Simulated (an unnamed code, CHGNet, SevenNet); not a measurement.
**TO(Γ) frequency of rock-salt LiH: levels of theory against measurement**

Reference value: 592 cm⁻¹ (measured, temperature not stated, no zero-point or thermal correction, sources range from 590 to 614; as tabulated in arXiv:2311.05107).

Problem. What do CHGNet 0.3.0, CHGNet-r²SCAN, SevenNet-0, LDA, PBE, r²SCAN give, and how far is each from the reference?

Solution. 
```json
[
 {"level (code)": "CHGNet 0.3.0 (CHGNet)", "value (cm⁻¹)": "426", "cell (Å³/atom)": "8.01", "difference (%)": "-28"},
 {"level (code)": "CHGNet-r²SCAN (CHGNet)", "value (cm⁻¹)": "197", "cell (Å³/atom)": "7.96", "difference (%)": "-67"},
 {"level (code)": "SevenNet-0 (SevenNet)", "value (cm⁻¹)": "480", "cell (Å³/atom)": "8.05", "difference (%)": "-18.9"},
 {"level (code)": "LDA (unnamed code)", "value (cm⁻¹)": "648", "cell (Å³/atom)": "7.46", "difference (%)": "+9.5"},
 {"level (code)": "PBE (unnamed code)", "value (cm⁻¹)": "584", "cell (Å³/atom)": "8.04", "difference (%)": "-1.4"},
 {"level (code)": "r²SCAN (unnamed code)", "value (cm⁻¹)": "606", "cell (Å³/atom)": "8.03", "difference (%)": "+2.4"}
]
```

Nearest, and too close to rank with a margin of 3.6 % (twice that across the reference) picked here for doubts on the reference and the settings, and for temperature and zero-point motion: PBE (-1.4 %), r²SCAN (+2.4 %). CHGNet-r²SCAN (-67 %) misses by most, and it also gives imaginary phonon frequencies away from Γ, so that rock-salt LiH is dynamically unstable at this level. Within 10 %: LDA, PBE, r²SCAN.

The reference has no zero-point or thermal correction, while the calculations are for a static lattice, so the differences are not the levels' errors alone.  Each level is taken at its own relaxed cell. Cutoffs differ between the levels. The unnamed code's density-functional and Hartree–Fock values are scalar-relativistic unless marked +SOC, with PAW data made under PBE.

Machine-learned potentials (CHGNet 0.3.0, CHGNet-r²SCAN, SevenNet-0) are trained on DFT data, which may include these solids.

Differences are worked out from the printed values.

The unnamed code is a quantum-chemistry and plane-wave program.
